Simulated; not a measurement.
**AlSiH₄ (doublet): correlated methods under varied settings at distance Al1–H4 along a hydrogen transfer = 2.045 Å**

Aim: run AlSiH₄ (doublet) at one geometry under a spread of methods and options, and see what each costs and gives.

Program: an electronic-structure code, Gaussian basis. Level of theory: the settings change from run to run. These are calculated values, not measurements.

7 further runs of the same task are left out: 7 that didn't finish.

### 1 The system

The geometry derives from fragments relaxed apart (PBE0/def2-TZVP) and kept rigid, so it is no stationary point. A hydrogen atom is moved between rigid fragments.

6 atoms, charge 0, spin multiplicity 2.

Atoms are counted from 1 here; the program's logs count them from 0.

Bond lengths: Al1–H2 1.586 Å, Al1–H3 1.586 Å, Si5–H6 1.532 Å. Angles: H2–Al1–H3 120.0°.

### 2 MP2 on UHF/cc-pVDZ

File in.yaml:

```yaml
crystal:
  periodic: [false, false, false]
  atoms:
    - {symbol: Al, position_ang: [-1.900043, 0.025233, 0.000000]}
    - {symbol: H, position_ang: [-2.692966, 1.398618, 0.000000]}
    - {symbol: H, position_ang: [-2.692967, -1.348151, 0.000000]}
    - {symbol: H, position_ang: [0.144957, 0.025233, 0.000000]}
    - {symbol: Si, position_ang: [1.929957, 0.025233, 0.000000]}
    - {symbol: H, position_ang: [2.326391, -1.454280, 0.000000]}
basis:
  gaussian: {orbitals: cc-pVDZ}
magnetization: {spin_polarized: true, initial_magnetization: 1}
correlation: {method: mp2, electrons: valence}
scf: {lower_state_search: off}
```

Started as:

```sh
dft run in.yaml --threads 1 --pin off --events-out ev --progress --plain --max-ram 2393MiB
```

What it wrote:

```text
Functional definition: HF
  name "HF"
  cite "Fock, Z. Phys. 61, 126 (1930) doi:10.1007/BF01340294"
  parent pbe
  exchange = exact_x
  correlation = 0
these checks for a lower state are left out or cut short: stability, starts, cluster_reference, orbital_swaps, neighbouring_geometries, increment
539 factors; integrals over basis functions are off by at most 1.8e-3 eV
mean field evaluation 1: about -14503.5015 eV, gradient 8.7e0 eV
mean field evaluation 2: about -14503.5032 eV, gradient 8.7e0 eV
mean field evaluation 4: about -14504.6166 eV, gradient 1.0e0 eV
mean field evaluation 8: about -14504.6462 eV, gradient 3.1e-3 eV
mean field -14504.64620139 eV, -533.0359162987 hartree, gradient 1.6e-6 eV, S^2 0.769423; 0 other end points of the search recorded, 0 dependent functions left out
10 core orbitals not correlated: weight in the atoms' cores, before any rotation towards them, 1.000 or more for the frozen orbitals, at most 0.000 for the correlated occupied ones
reference -14504.64620139 eV, -533.0359162987 hartree; 6, 5 occupied and 40, 41 virtual orbitals, 539 factors
second order -4.18881108 eV of doubles, -0.00000000 eV of singles
Total energy: -14508.83501247 eV, -533.1898522666 hartree
Checks for a lower state left out: stability, starts, cluster_reference, orbital_swaps, neighbouring_geometries, increment
```

Run time: 0.42 s. Hardware: 1 thread of Arm Neoverse V1, shared host.

From the report: ⟨S²⟩ of the determinant 0.769 (pure doublet: 0.75).

### 3 MP2 on ROHF/6-31G

in.yaml, as its differences from that of step 2:

```diff
@@ -10,5 +10,5 @@
 basis:
-  gaussian: {orbitals: cc-pVDZ}
-magnetization: {spin_polarized: true, initial_magnetization: 1}
+  gaussian: {orbitals: 6-31G}
+magnetization: {spin_polarized: false, initial_magnetization: 1}
 correlation: {method: mp2, electrons: valence}
-scf: {lower_state_search: off}
+scf: {lower_state_search: full}
```

Launched as before.

What it wrote, shortened:

```text
Functional definition: HF
  name "HF"
  cite "Fock, Z. Phys. 61, 126 (1930) doi:10.1007/BF01340294"
  parent pbe
[...]
406 factors; integrals over basis functions are off by at most 2.1e-4 eV
[...]
mean field -14502.50504532 eV, -532.9572302643 hartree, gradient 2.5e-6 eV, S^2 0.750000; 11 other end points of the search recorded, 0 dependent functions left out
[...]
10 core orbitals not correlated: weight in the atoms' cores, before any rotation towards them, 1.000 or more for the frozen orbitals, at most 0.000 for the correlated occupied ones
reference -14502.50504532 eV, -532.9572302643 hartree; 6, 5 occupied and 18, 19 virtual orbitals, 406 factors
second order -2.20314746 eV of doubles, -0.02371549 eV of singles
Total energy: -14504.73190827 eV, -533.0390659685 hartree
```

Run time: 1 s. Hardware: 1 thread of Arm Neoverse V1, shared host.

### 4 NEVPT4(SD)(3,3)/6-31G

in.yaml, as its differences from that of step 3:

```diff
@@ -12,3 +12,2 @@
 magnetization: {spin_polarized: false, initial_magnetization: 1}
-correlation: {method: mp2, electrons: valence}
-scf: {lower_state_search: full}
+correlation: {method: fic_nevpt4_sd, electrons: outside_noble_gas, active_space: {window: {electrons: 3, orbitals: 3}, states: [{multiplicity: 2, weights: [0.5, 1]}], root: 0}}
```

Same command.

What it wrote, shortened:

```text
Functional definition: HF
  name "HF"
  cite "Fock, Z. Phys. 61, 126 (1930) doi:10.1007/BF01340294"
  parent pbe
[...]
730 factors; integrals over basis functions are off by at most 1.7e-7 eV
[...]
mean field -14502.50519148 eV, -532.9572356357 hartree, gradient 2.8e-6 eV, S^2 0.750000; 6 other end points of the search recorded, 0 dependent functions left out
reference -14502.50519148 eV, -532.9572356357 hartree; 16, 15 occupied and 18, 19 virtual orbitals, 730 factors
state -14502.65548273 eV, -532.9627587373 hartree
state -14501.91660921 eV, -532.9356056364 hartree
state -14502.65548273 eV, -532.9627587373 hartree; corrected -14505.60957899 eV, -533.0713197727 hartree
state -14501.91660921 eV, -532.9356056364 hartree; corrected -14504.90525662 eV, -533.0454364027 hartree
Total energy: -14505.60957899 eV, -533.0713197727 hartree
```

Run time: 1.6 s. Hardware: 1 thread of Arm Neoverse V1, shared host.

From the report: 5 determinants; active occupations (of the averaged states) 1.93, 0.71, 0.37.

### 5 BCCD on ROHF/cc-pVDZ

in.yaml, as its differences from that of step 4:

```diff
@@ -10,4 +10,5 @@
 basis:
-  gaussian: {orbitals: 6-31G}
+  gaussian: {orbitals: cc-pVDZ}
 magnetization: {spin_polarized: false, initial_magnetization: 1}
-correlation: {method: fic_nevpt4_sd, electrons: outside_noble_gas, active_space: {window: {electrons: 3, orbitals: 3}, states: [{multiplicity: 2, weights: [0.5, 1]}], root: 0}}
+correlation: {method: bccd, electrons: outside_noble_gas}
+output: {forces: true}
```

The command is unchanged.

What it wrote, shortened:

```text
Functional definition: HF
  name "HF"
  cite "Fock, Z. Phys. 61, 126 (1930) doi:10.1007/BF01340294"
  parent pbe
[...]
539 factors; integrals over basis functions are off by at most 1.8e-3 eV
[...]
mean field -14504.53113213 eV, -533.0316875814 hartree, gradient 5.5e-6 eV, S^2 0.750000; 7 other end points of the search recorded, 0 dependent functions left out
[...]
determinant -14504.53113213 eV, -533.0316875814 hartree, with singles and doubles -14510.10080533 eV, -533.2363692964 hartree
determinant -14503.84550138 eV, -533.0064911162 hartree, with singles and doubles -14509.50253778 eV, -533.2143833693 hartree
determinant -14501.66897435 eV, -532.9265052229 hartree, with singles and doubles -14507.46257596 eV, -533.1394161550 hartree
10 core orbitals not correlated: weight in the atoms' cores, before any rotation towards them, 1.000 or more for the frozen orbitals, at most 0.000 for the correlated occupied ones
reference -14504.53113213 eV, -533.0316875814 hartree; 6, 5 occupied and 40, 41 virtual orbitals, 539 factors
second order -4.25292751 eV of doubles, -0.06307631 eV of singles
cycle   1  -5.56673402 eV  change    2.9e-3 eV  update   8.3e-3
[...]
cycle  17  -5.56170563 eV  change   -4.6e-8 eV  update   3.9e-7
[...]
Total energy: -14510.09283776 eV, -533.2360764935 hartree
Atom 0 at    -1.900043     0.025233     0.000000 Å, force     1.539171    -0.205933     0.000000 eV/Å
Atom 1 at    -2.692966     1.398618     0.000000 Å, force     0.329432     0.045423    -0.000000 eV/Å
Atom 2 at    -2.692967    -1.348151     0.000000 Å, force     0.246118    -0.012591     0.000000 eV/Å
Atom 3 at     0.144957     0.025233     0.000000 Å, force    -1.910256    -0.111247    -0.000000 eV/Å
Atom 4 at     1.929957     0.025233     0.000000 Å, force     0.217785     0.527446    -0.000000 eV/Å
Atom 5 at     2.326391    -1.454280     0.000000 Å, force    -0.422250    -0.243098    -0.000000 eV/Å
Dipole moment:    -0.817657     0.003772     0.000000 e Å
```

It took 9.5 s on 1 thread of Arm Neoverse V1, shared host.

From the report: correlation -5.5617 eV; largest double amplitude 0.08.

### 6 CCSD(T)/cc-pVDZ

in.yaml, as its differences from that of step 5:

```diff
@@ -11,4 +11,5 @@
   gaussian: {orbitals: cc-pVDZ}
-magnetization: {spin_polarized: false, initial_magnetization: 1}
-correlation: {method: bccd, electrons: outside_noble_gas}
-output: {forces: true}
+magnetization: {spin_polarized: true, initial_magnetization: 1}
+hamiltonian: {xc: {name: r2SCAN}}
+correlation: {method: ccsd_t, electrons: outside_noble_gas}
+scf: {lower_state_search: light}
```

Launched as before.

What it wrote, shortened:

```text
Functional definition: r2SCAN
  name "r2SCAN"
  cite "Furness, Kaplan, Ning, Perdew & Sun, J. Phys. Chem. Lett. 11, 8208 (2020) doi:10.1021/acs.jpclett.0c02405"
  cite "Furness, Kaplan, Ning, Perdew & Sun, J. Phys. Chem. Lett. 11, 9248 (2020) doi:10.1021/acs.jpclett.0c03077"
  parent r2scan
[...]
539 factors; integrals over basis functions are off by at most 1.8e-3 eV
[...]
mean field -14533.87149135 eV, -534.1099258950 hartree, gradient 8.3e-6 eV, S^2 0.758407; 10 other end points of the search recorded, 0 dependent functions left out
10 core orbitals not correlated: weight in the atoms' cores, before any rotation towards them, 1.000 or more for the frozen orbitals, at most 0.000 for the correlated occupied ones
reference -14504.10089670 eV, -533.0158767212 hartree; 6, 5 occupied and 40, 41 virtual orbitals, 539 factors
second order -4.59457920 eV of doubles, -0.30502233 eV of singles
cycle   1  -5.55877816 eV  change   -6.6e-1 eV  update   8.7e-2
[...]
cycle  14  -5.91459897 eV  change    2.9e-6 eV  update   1.3e-5
perturbative correction -0.16806988 eV, -0.0061764541 hartree
Total energy: -14510.18356555 eV, -533.2394106783 hartree
```

Run time: 26 s. Hardware: 1 thread of Arm Neoverse V1, shared host.

From the report: ⟨S²⟩ of the determinant 0.758 (pure doublet: 0.75); correlation -6.0827 eV; T1 0.032; largest double amplitude 0.09. The orbitals are Kohn-Sham ones, so correlation energy and T1 don't compare with those on Hartree-Fock orbitals.

### 7 CCSD(T)/6-31G*

in.yaml, as its differences from that of step 6:

```diff
@@ -10,6 +10,7 @@
 basis:
-  gaussian: {orbitals: cc-pVDZ}
+  gaussian: {orbitals: "6-31G*"}
 magnetization: {spin_polarized: true, initial_magnetization: 1}
-hamiltonian: {xc: {name: r2SCAN}}
+hamiltonian: {xc: {name: PBE}}
 correlation: {method: ccsd_t, electrons: outside_noble_gas}
-scf: {lower_state_search: light}
+accuracy: high
+output: {forces: true}
```

Same command.

What it wrote, shortened:

```text
Functional definition: PBE
  name "PBE"
  cite "Perdew, Burke & Ernzerhof, Phys. Rev. Lett. 77, 3865 (1996) doi:10.1103/PhysRevLett.77.3865"
  parent pbe
[...]
887 factors; integrals over basis functions are off by at most 5.8e-9 eV
[...]
mean field -14526.62843010 eV, -533.8437483039 hartree, gradient 4.2e-8 eV, S^2 0.753543; 11 other end points of the search recorded, 0 dependent functions left out
10 core orbitals not correlated: weight in the atoms' cores, before any rotation towards them, 1.000 or more for the frozen orbitals, at most 0.000 for the correlated occupied ones
reference -14502.74329892 eV, -532.9659859227 hartree; 6, 5 occupied and 30, 31 virtual orbitals, 887 factors
second order -3.72942900 eV of doubles, -0.48763283 eV of singles
cycle   1  -4.63710342 eV  change   -4.3e-1 eV  update   9.2e-2
[...]
cycle  29  -4.99519383 eV  change  -9.1e-11 eV  update  9.8e-10
perturbative correction -0.15230845 eV, -0.0055972323 hartree
[...]
Total energy: -14507.89080119 eV, -533.1551531422 hartree
Atom 0 at    -1.900043     0.025233     0.000000 Å, force     1.598600    -0.191473    -0.000000 eV/Å
Atom 1 at    -2.692966     1.398618     0.000000 Å, force     0.210697     0.197030     0.000000 eV/Å
Atom 2 at    -2.692967    -1.348151     0.000000 Å, force     0.134128    -0.172006     0.000000 eV/Å
Atom 3 at     0.144957     0.025233     0.000000 Å, force    -1.723546    -0.089583     0.000000 eV/Å
Atom 4 at     1.929957     0.025233     0.000000 Å, force     0.167837     0.505191     0.000000 eV/Å
Atom 5 at     2.326391    -1.454280     0.000000 Å, force    -0.387716    -0.249159     0.000000 eV/Å
Dipole moment:    -0.786885    -0.046243     0.000000 e Å
```

Run time: 35 s. Hardware: 1 thread of Arm Neoverse V1, shared host.

From the report: ⟨S²⟩ of the determinant 0.754 (pure doublet: 0.75); correlation -5.1475 eV; T1 0.053; largest double amplitude 0.09. The orbitals are Kohn-Sham ones, so correlation energy and T1 don't compare with those on Hartree-Fock orbitals.

### 8 CCSDT/6-31G

in.yaml, as its differences from that of step 7:

```diff
@@ -10,7 +10,6 @@
 basis:
-  gaussian: {orbitals: "6-31G*"}
+  gaussian: {orbitals: 6-31G}
 magnetization: {spin_polarized: true, initial_magnetization: 1}
-hamiltonian: {xc: {name: PBE}}
-correlation: {method: ccsd_t, electrons: outside_noble_gas}
-accuracy: high
+hamiltonian: {xc: {name: PBE}, pseudopotentials: {relativity: none}}
+correlation: {method: ccsdt, electrons: outside_noble_gas}
 output: {forces: true}
```

Launched as before.

What it wrote, shortened:

```text
Functional definition: PBE
  name "PBE"
  cite "Perdew, Burke & Ernzerhof, Phys. Rev. Lett. 77, 3865 (1996) doi:10.1103/PhysRevLett.77.3865"
  parent pbe
[...]
730 factors; integrals over basis functions are off by at most 1.7e-7 eV
[...]
mean field -14525.88998792 eV, -533.8166110540 hartree, gradient 1.4e-6 eV, S^2 0.752857; 11 other end points of the search recorded, 0 dependent functions left out
10 core orbitals not correlated: weight in the atoms' cores, before any rotation towards them, 1.000 or more for the frozen orbitals, at most 0.000 for the correlated occupied ones
reference -14501.66414698 eV, -532.9263278206 hartree; 6, 5 occupied and 18, 19 virtual orbitals, 730 factors
second order -2.67753563 eV of doubles, -0.48049135 eV of singles
cycle   1  -3.52343806 eV  change   -3.8e-1 eV  update   9.7e-2
[...]
cycle  28  -3.96474205 eV  change    6.1e-8 eV  update   1.3e-7
[...]
Total energy: -14505.62888903 eV, -533.0720294035 hartree
Atom 0 at    -1.900043     0.025233     0.000000 Å, force     1.714790    -0.185102     0.000000 eV/Å
Atom 1 at    -2.692966     1.398618     0.000000 Å, force     0.030460     0.513332    -0.000000 eV/Å
Atom 2 at    -2.692967    -1.348151     0.000000 Å, force    -0.044739    -0.491984    -0.000000 eV/Å
Atom 3 at     0.144957     0.025233     0.000000 Å, force    -1.671693    -0.060215    -0.000000 eV/Å
Atom 4 at     1.929957     0.025233     0.000000 Å, force     0.167121     1.042682     0.000000 eV/Å
Atom 5 at     2.326391    -1.454280     0.000000 Å, force    -0.195940    -0.818712     0.000000 eV/Å
Dipole moment:    -0.736124    -0.058696    -0.000000 e Å
```

Run time: 38 s. Hardware: 1 thread of Arm Neoverse V1, shared host; peak memory 0.33 GiB.

From the report: ⟨S²⟩ of the determinant 0.753 (pure doublet: 0.75); correlation -3.9647 eV; T1 0.048; largest double amplitude 0.12. The orbitals are Kohn-Sham ones, so correlation energy and T1 don't compare with those on Hartree-Fock orbitals.

### 9 The runs in one table

Where basis and cores are those of an earlier UCCSDT(Q)/cc-pVDZ run (-14510.2958 eV), and the state is the same kind, the miss against it is given.

| level | correlated | functions | energy (eV) | from UCCSDT(Q) (meV) | time |
| --- | --- | --- | --- | --- | --- |
| MP2 on UHF/cc-pVDZ | valence | 56 | -14508.8350 | 1460.8 | 0.42 s |
| MP2 on ROHF/6-31G | valence | 34 | -14504.7319 |  | 1 s |
| NEVPT4(SD)(3,3)/6-31G (lowest root of an average) | outside noble gas | 34 | -14505.6096 |  | 1.6 s |
| BCCD on ROHF/cc-pVDZ | outside noble gas | 56 | -14510.0928 | 203.0 | 9.5 s |
| CCSD(T)/cc-pVDZ (on r2SCAN orbitals) | outside noble gas | 56 | -14510.1836 | 112.3 | 26 s |
| CCSD(T)/6-31G* (on PBE orbitals) | outside noble gas | 46 | -14507.8908 |  | 35 s |
| CCSDT/6-31G (on PBE orbitals) | outside noble gas | 34 | -14505.6289 |  | 38 s |

### 10 Summary of results

| quantity | value |
| --- | --- |
| runs | 7 |
| quickest | MP2 on UHF/cc-pVDZ, 0.42 s |
| slowest | CCSDT/6-31G (on PBE orbitals), 38 s |

**Reading.** Total energies in different bases, with other cores or another treatment of relativity can't be set against each other. CCSDT/6-31G (on PBE orbitals) took 89 times as long as MP2 on UHF/cc-pVDZ; the jobs differ in more than the method. Among the correlated runs with a miss given, it spans +112 to +1461 meV. Cores frozen from Kohn-Sham orbitals shift the total energy.
